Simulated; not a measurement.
System: tetradymite Bi₂Se₃. Method: rVV10 (PAW).

Numerical settings: plane-wave cutoff 520 eV, 10×10×10 k mesh, Fermi–Dirac smearing 0.01 eV, scalar-relativistic PAW data made under PBE.

Cell (relaxed at this level):

Bi2Se3 has the trigonal space group R-3m, hexagonal axes (No. 166), Pearson symbol hR5. Cell: a = b = 4.232 Å, c = 28.985 Å, α = β = 90.00°, γ = 120.00°. Bi on 6c is coordinated by 3 Se at 2.911 Å and 3 Se at 3.133 Å (octahedral). Se1 on 3a is coordinated by 6 Bi at 3.133 Å (octahedral). Se2 on 6c is surrounded by 3 Bi at 2.911 Å (trigonal pyramidal). (Neighbours: up to the widest gap in distance over summed covalent radii, below 1.35, at either atom; cation-cation and far metal-metal contacts left out.)
(The calculation used a cell of 5 atoms; values per cell refer to that cell.)

Predict the bulk modulus B0 and band gap.


- bulk modulus B0 = 36.1 GPa
- band gap = 0.12 eV

Measured, for comparison: band gap 0.3 eV (temperature not stated, no zero-point or thermal correction; as tabulated in Park and Ryu (2016), arXiv:1610.06451).

Note: the bulk modulus comes from volumes at which shape and atoms were relaxed.

Spin–orbit coupling is not included. In Bi₂Se₃ it inverts the band edges at Γ and opens a gap of another nature (a topological insulator), so the 0.12 eV here is not directly comparable with the measured gap.

Static lattice: no zero-point or thermal effects.
